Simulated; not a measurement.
## Rb: computed property card

Rb:
Space group Im-3m (No. 229); a = b = c = 5.573 Å, α = β = γ = 90.00°

| atom | site | symmetry | x | y | z |
|---|---|---|---|---|---|
| Rb | 2a | m-3m | 0.0000 | 0.0000 | 0.0000 |
(The calculation used a cell of 1 atom; values per cell refer to that cell.)

Space group Im-3m (No. 229), bcc (W type); conventional cell a = 5.5726 Å, b = 5.5726 Å, c = 5.5726 Å, α = 90.00°, β = 90.00°, γ = 90.00°.

Method: the unnamed program at the PBEsol level (PAW). Structure relaxed to zero pressure with the same functional. Other levels are named where they apply.

### Cell and energy

- Volume per atom: 86.53 Å³
- Density: 1.64 g/cm³

### Electronic structure

- Electronic character = metallic (no gap)
- Density of states at the Fermi level = 0.90 states/eV per atom (mean over ±0.08 eV)

### Mechanics

* **Bulk modulus (Birch–Murnaghan fit)**: 2.9 GPa
* **Pressure derivative B′**: 3.7
* **Elastic constants (relaxed ions, GPa)**: C11 = 3.2, C12 = 2.7, C44 = 2.1
* **Mechanical stability**: stable (all eigenvalues of C positive)
* **Hill bulk and shear moduli**: 2.9 and 0.9 GPa
* **Young's modulus**: 2.5 GPa
* **Poisson's ratio**: 0.35
* **Debye temperature from the elastic constants**: 57.2 K

Measured values beside these (the calculation is for a static lattice, so differences also hold thermal and zero-point effects unless the basis says static lattice):

```tsv
quantity	measured	PBEsol	basis and source
a (Å)	5.576	5.573	static lattice; 0 K; as given in Gábor I. Csonka, John P. Perdew, Adrienn Ruzsinszky et al., Physical Review B (2009), arXiv:0903.4037
B₀ (GPa)	2.9	2.9	static lattice; 0 K; corrected for temperature and zero-point phonon effects; sources disagree; as given in H. Levämäki, M. P. J. Punkkinen, K. Kokko et al., Physical Review B (2014), arXiv:1402.3671
C11 (GPa)	3.4	3.2	temperature not stated; as given in arXiv:1601.06701
C12 (GPa)	2.9	2.7	temperature not stated; as given in arXiv:1601.06701
C44 (GPa)	2.2	2.1	temperature not stated; as given in arXiv:1601.06701
```

The PBEsol relaxation kept the symmetry of its start. As this level gives no gap, shear constants depend on the k-mesh and smearing (Fermi–Dirac, 0.1 eV here). Spin–orbit coupling is left out wherever it is not named.

Potentials: the earlier of the program's two PAW sets. The files were generated under PBE; for other functionals the program regenerates the frozen cores, and for LDA and PBEsol the local potential too.
